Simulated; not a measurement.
Results of r²SCAN (PAW) for rock-salt BaO.

Run with plane-wave cutoff 600 eV, 8×8×8 k mesh, finite displacements, scalar-relativistic PAW data made under PBE.

Computed at the level's own relaxed cell.

```
BaO
1.0
    0.00000     2.77200     2.77200
    2.77200     0.00000     2.77200
    2.77200     2.77200     0.00000
Ba O
1 1
Direct
  0.00000   0.00000   0.00000
  0.50000   0.50000   0.50000
```

Harmonic phonon frequencies (cm⁻¹; i marks an imaginary mode; at Γ without the LO shift):

```tsv
q point	frequencies
Γ	0 0 0 103 103 103
X	…
L	…
```

Question: What belongs in the gaps?

Answer: 
- X, frequencies: 81 81 125 128 128 189
- L, frequencies: 60 60 160 214 214 386

With the long-range field the LO mode at Γ lies at 404 cm⁻¹.

Measured, for comparison: zone-centre TO phonon frequency 146 cm⁻¹, zone-centre LO phonon frequency 440 cm⁻¹ (temperature not stated, not corrected to a static lattice; as tabulated in Roshan et al. (2021), arXiv:2110.13857). Computed less measured: zone-centre TO phonon frequency -29 %, zone-centre LO phonon frequency -8 %.

No imaginary mode appears at these points.
